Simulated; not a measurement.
# SiNH₄ (doublet): wave-function methods side by side at distance N1–H4 along a hydrogen transfer = 0.942 Å, cc-pVDZ, part 2 of 2

Gaussian basis; cc-pVDZ, core rule «outside noble gas», up to 6 orbitals frozen.

## 7. CCSDT(Q) on ROHF

Input file in.yaml:

```yaml
crystal:
  periodic: [false, false, false]
  atoms:
    - {symbol: N, position_ang: [-1.764740, 0.019973, -0.019236]}
    - {symbol: H, position_ang: [-2.062020, 0.987807, -0.019236]}
    - {symbol: H, position_ang: [-2.062019, -0.382326, 0.861023]}
    - {symbol: H, position_ang: [-0.822740, 0.019973, -0.019236]}
    - {symbol: Si, position_ang: [1.007260, 0.019973, -0.019236]}
    - {symbol: H, position_ang: [1.403694, -1.459540, -0.019236]}
basis:
  gaussian: {orbitals: cc-pVDZ}
magnetization: {spin_polarized: false, initial_magnetization: 1}
correlation: {method: ccsdt_q, electrons: outside_noble_gas}
```

Run with:

```sh
$ dft run in.yaml --threads 1 --pin off --events-out ev --progress --plain --max-ram 2393MiB
```

Standard output (excerpt; [...] marks lines left out):

```text
Functional definition: HF
  name "HF"
  cite "Fock, Z. Phys. 61, 126 (1930) doi:10.1007/BF01340294"
  parent pbe
[...]
990 factors; integrals over basis functions are off by at most 2.3e-7 eV
[...]
mean field -9403.95311723 eV, -345.5889028298 hartree, gradient 2.4e-6 eV, S^2 0.750000; 6 other end points of the search recorded, 0 dependent functions left out
[...]
determinant -9403.95311723 eV, -345.5889028298 hartree, with singles and doubles -9412.13761741 eV, -345.8896776639 hartree
determinant -9403.44069821 eV, -345.5700717781 hartree, with singles and doubles -9411.71134634 eV, -345.8740124907 hartree
determinant -9403.95311723 eV, -345.5889028298 hartree, with singles and doubles -9412.13745912 eV, -345.8896718466 hartree
determinant -9403.44069821 eV, -345.5700717781 hartree, with singles and doubles -9411.71096283 eV, -345.8739983970 hartree
6 core orbitals not correlated: weight in the atoms' cores, before any rotation towards them, 1.000 or more for the frozen orbitals, at most 0.000 for the correlated occupied ones
reference -9403.95311723 eV, -345.5889028298 hartree; 7, 6 occupied and 39, 40 virtual orbitals, 990 factors
second order -7.09752462 eV of doubles, -0.06535520 eV of singles
cycle   1  -7.86295007 eV  change   -7.0e-1 eV  update   7.8e-2
[...]
cycle  23  -8.39472438 eV  change    2.5e-7 eV  update   1.4e-6
perturbative correction -0.01245620 eV, -0.0004577569 hartree
Total energy: -9412.36029781 eV, -345.8978610176 hartree
```

Wall time 3.3 min (1 thread of Arm Neoverse V1, shared host); peak memory 1.1 GiB.

From the report: correlation -8.4072 eV; T1 0.016; largest double amplitude 0.08.

## 8. CCSDT(Q) on UHF

in.yaml, as its differences from that of step 7:

```diff
@@ -11,3 +11,3 @@
   gaussian: {orbitals: cc-pVDZ}
-magnetization: {spin_polarized: false, initial_magnetization: 1}
+magnetization: {spin_polarized: true, initial_magnetization: 1}
 correlation: {method: ccsdt_q, electrons: outside_noble_gas}
```

Same command.

Standard output (excerpt; [...] marks lines left out):

```text
Functional definition: HF
  name "HF"
  cite "Fock, Z. Phys. 61, 126 (1930) doi:10.1007/BF01340294"
  parent pbe
[...]
990 factors; integrals over basis functions are off by at most 2.3e-7 eV
[...]
mean field -9404.07359966 eV, -345.5933304776 hartree, gradient 3.0e-6 eV, S^2 0.778368; 14 other end points of the search recorded, 0 dependent functions left out
determinant -9404.07359966 eV, -345.5933304776 hartree, with singles and doubles -9412.13814778 eV, -345.8896971544 hartree
determinant -9403.56998913 eV, -345.5748231318 hartree, with singles and doubles -9411.71434978 eV, -345.8741228654 hartree
determinant -9401.45942862 eV, -345.4972614639 hartree, with singles and doubles -9409.45464016 eV, -345.7910800685 hartree
determinant -9401.42091416 eV, -345.4958460832 hartree, with singles and doubles -9409.42666788 eV, -345.7900521063 hartree
determinant -9401.39023654 eV, -345.4947187017 hartree, with singles and doubles -9409.32645921 eV, -345.7863695054 hartree
determinant -9400.69092843 eV, -345.4690196027 hartree, with singles and doubles -9408.78510109 eV, -345.7664749615 hartree
determinant -9404.07359966 eV, -345.5933304776 hartree, with singles and doubles -9412.14040078 eV, -345.8897799506 hartree
determinant -9403.56998913 eV, -345.5748231318 hartree, with singles and doubles -9411.71487209 eV, -345.8741420597 hartree
6 core orbitals not correlated: weight in the atoms' cores, before any rotation towards them, 1.000 or more for the frozen orbitals, at most 0.000 for the correlated occupied ones
reference -9404.07359966 eV, -345.5933304776 hartree; 7, 6 occupied and 39, 40 virtual orbitals, 990 factors
second order -7.02316843 eV of doubles, -0.00000000 eV of singles
cycle   1  -7.71459884 eV  change   -6.9e-1 eV  update   7.9e-2
[...]
cycle  34  -8.27443254 eV  change   -3.4e-7 eV  update   1.6e-6
perturbative correction -0.01263239 eV, -0.0004642317 hartree
Total energy: -9412.36066459 eV, -345.8978744966 hartree
```

Wall time 3.9 min (1 thread of Arm Neoverse V1, shared host); peak memory 0.87 GiB.

From the report: ⟨S²⟩ of the determinant 0.778 (pure doublet: 0.75); correlation -8.2871 eV; T1 0.019; largest double amplitude 0.08.

## 9. CASSCF and MRCISD+Q, 3 electrons in 3 orbitals

in.yaml, as its differences from that of step 8:

```diff
@@ -11,3 +11,3 @@
   gaussian: {orbitals: cc-pVDZ}
-magnetization: {spin_polarized: true, initial_magnetization: 1}
-correlation: {method: ccsdt_q, electrons: outside_noble_gas}
+magnetization: {spin_polarized: false, initial_magnetization: 1}
+correlation: {method: fic_mrcisd_q, electrons: outside_noble_gas, active_space: {window: {electrons: 3, orbitals: 3}}}
```

Launched as before.

Standard output (excerpt; [...] marks lines left out):

```text
Functional definition: HF
  name "HF"
  cite "Fock, Z. Phys. 61, 126 (1930) doi:10.1007/BF01340294"
  parent pbe
[...]
492 factors; integrals over basis functions are off by at most 1.3e-3 eV
[...]
mean field -9403.95306278 eV, -345.5889008290 hartree, gradient 2.4e-6 eV, S^2 0.750000; 4 other end points of the search recorded, 0 dependent functions left out
reference -9403.95306278 eV, -345.5889008290 hartree; 13, 12 occupied and 39, 40 virtual orbitals, 492 factors
state -9404.43683742 eV, -345.6066792189 hartree
contracted CI cycle   1: correlation 0.00000000 eV, 0.0000000000 hartree, residual 2.46e1 eV
contracted CI cycle   2: correlation -6.82727753 eV, -0.2508978214 hartree, residual 4.11e0 eV
contracted CI cycle   3: correlation -7.03177220 eV, -0.2584128619 hartree, residual 9.95e-1 eV
[...]
contracted CI cycle   5: correlation -7.08368204 eV, -0.2603205134 hartree, residual 2.52e-1 eV
contracted CI cycle   6: correlation -7.08466483 eV, -0.2603566303 hartree, residual 1.10e-1 eV
contracted CI cycle   7: correlation -7.08486033 eV, -0.2603638150 hartree, residual 4.37e-2 eV
contracted CI cycle   8: correlation -7.08489238 eV, -0.2603649928 hartree, residual 1.87e-2 eV
contracted CI cycle   9: correlation -7.08489845 eV, -0.2603652156 hartree, residual 8.91e-3 eV
contracted CI cycle  10: correlation -7.08489966 eV, -0.2603652602 hartree, residual 3.65e-3 eV
contracted CI cycle  11: correlation -7.08489987 eV, -0.2603652678 hartree, residual 1.50e-3 eV
state -9404.38874927 eV, -345.6049120122 hartree; corrected -9412.25687381 eV, -345.8940602558 hartree
state -9404.43683742 eV, -345.6066792189 hartree; corrected -9412.25746710 eV, -345.8940820588 hartree
[...]
the orbitals are reached from a further start. From the first start the search ends at -9404.38874558 eV, -345.6049118764 hartree
Total energy: -9412.25746710 eV, -345.8940820588 hartree
```

Run time: 3.5 s. Hardware: 1 thread of Arm Neoverse V1, shared host.

From the report: 9 determinants; active occupations 1.98, 1.00, 0.02.

## 10. CASSCF and NEVPT2, 3 electrons in 3 orbitals

in.yaml, as its differences from that of step 9:

```diff
@@ -12,2 +12,2 @@
 magnetization: {spin_polarized: false, initial_magnetization: 1}
-correlation: {method: fic_mrcisd_q, electrons: outside_noble_gas, active_space: {window: {electrons: 3, orbitals: 3}}}
+correlation: {method: sc_nevpt2, electrons: outside_noble_gas, active_space: {window: {electrons: 3, orbitals: 3}}}
```

Launched as before.

Standard output (excerpt; [...] marks lines left out):

```text
Functional definition: HF
  name "HF"
  cite "Fock, Z. Phys. 61, 126 (1930) doi:10.1007/BF01340294"
  parent pbe
[...]
492 factors; integrals over basis functions are off by at most 1.3e-3 eV
[...]
mean field -9403.95306278 eV, -345.5889008290 hartree, gradient 2.4e-6 eV, S^2 0.750000; 4 other end points of the search recorded, 0 dependent functions left out
reference -9403.95306278 eV, -345.5889008290 hartree; 13, 12 occupied and 39, 40 virtual orbitals, 492 factors
state -9404.43683742 eV, -345.6066792189 hartree
state -9404.43683742 eV, -345.6066792189 hartree; corrected -9411.11023983 eV, -345.8519222340 hartree
state -9404.39231067 eV, -345.6050428912 hartree
state -9404.39231067 eV, -345.6050428912 hartree; corrected -9411.13309086 eV, -345.8527619938 hartree
state -9404.39231067 eV, -345.6050428912 hartree; corrected -9411.13309086 eV, -345.8527619938 hartree
state -9404.38874927 eV, -345.6049120122 hartree
state -9404.38874927 eV, -345.6049120122 hartree; corrected -9410.97815982 eV, -345.8470683831 hartree
state -9404.39231067 eV, -345.6050428912 hartree; corrected -9411.13309086 eV, -345.8527619938 hartree
the orbitals are reached from a further start. From the first start the search ends at -9404.38874558 eV, -345.6049118764 hartree
WARN: the results are in doubt because another end's mean lies 0.045 eV lower, and its corrected mean 0.023 eV higher
Total energy: -9411.13309086 eV, -345.8527619938 hartree
In doubt: another end's mean lies 0.045 eV lower, and its corrected mean 0.023 eV higher
```

Wall time 2.4 s (1 thread of Arm Neoverse V1, shared host).

From the report: 9 determinants; active occupations 1.94, 1.00, 0.06. The program marks this result as in doubt; its last lines say why.

## 11. Misses and costs

The yardstick is UCCSDT(Q), where the cluster series has nearly closed. Rows without a time come out of other runs: HF, MP2 and CCSD of CCSD(T), CCSDT of CCSDT(Q), CASSCF and MRCISD of the multireference runs. The times of RCCSD(T), UCCSD(T) include forces.

Differences are taken before rounding.

| method | energy from the lowest RHF (kJ/mol) | from UCCSDT(Q) (kJ/mol) | time |
| --- | --- | --- | --- |
| RHF | 0.0 | +811.2 |  |
| UHF | -11.6 | +799.6 |  |
| RMP2 | -691.1 | +120.1 |  |
| UMP2 | -689.3 | +122.0 |  |
| CISD | -718.4 | +92.8 | 6.5 s |
| RCCSD | -789.7 | +21.5 |  |
| UCCSD | -790.0 | +21.3 |  |
| RCCSD(T) | -807.7 | +3.5 | 13 s |
| UCCSD(T) | -807.7 | +3.5 | 18 s |
| BCCD(T) | -807.7 | +3.5 | 8.5 s |
| RCCSDT | -810.0 | +1.2 |  |
| UCCSDT | -810.0 | +1.2 |  |
| RCCSDT(Q) | -811.2 | 0.0 | 3.3 min |
| UCCSDT(Q) | -811.2 | 0 | 3.9 min |
| CASSCF pair | -46.7 | +764.5 |  |
| MRCISD pair | -726.6 | +84.6 |  |
| MRCISD+Q pair | -801.3 | +10.0 | 3.5 s |

Among the levels timed on like hardware and quicker than the yardstick, those that no quicker one beats, quickest first: MRCISD+Q pair (3.5 s, +10.0 kJ/mol); BCCD(T) (8.5 s, +3.5 kJ/mol); RCCSDT(Q) (3.3 min, 0.0 kJ/mol).

Not comparable, so not listed: CASSCF and NEVPT2, 3 electrons in 3 orbitals (they don't share determinant, frozen orbitals or solution with the rows shown, or repeat one).

## 12. Outcome

This closing draws on all 2 parts.

| quantity | value |
| --- | --- |
| UCCSDT(Q) below the RHF energy | -8.4076 eV |
| RMP2 from UCCSDT(Q) | +120.1 kJ/mol |
| UMP2 from UCCSDT(Q) | +122.0 kJ/mol |
| RCCSD from UCCSDT(Q) | +21.5 kJ/mol |
| RCCSD(T) from UCCSDT(Q) | +3.5 kJ/mol |
| UCCSD(T) from UCCSDT(Q) | +3.5 kJ/mol |
| RCCSDT(Q) from UCCSDT(Q) | 0.0 kJ/mol |
| MRCISD+Q pair from UCCSDT(Q) | +10.0 kJ/mol |
| levels within 1 kcal/mol (43 meV) | RCCSD(T), UCCSD(T), BCCD(T), RCCSDT, UCCSDT, RCCSDT(Q) |
| T1 diagnostic | 0.016 |

RCCSD(T) lands +3.5 kJ/mol from the yardstick (0.4 % of the correlation energy). These misses are within one basis, not against nature; the frozen cores of restricted and unrestricted runs differ, which can shift their rows.

RCCSDT(Q) reaches 0.0 kJ/mol from the reference in 3.3 min, where UCCSDT(Q) took 3.9 min; the quickest level in the cost chart, MRCISD+Q pair, takes 3.5 s and misses by 10.0 kJ/mol.
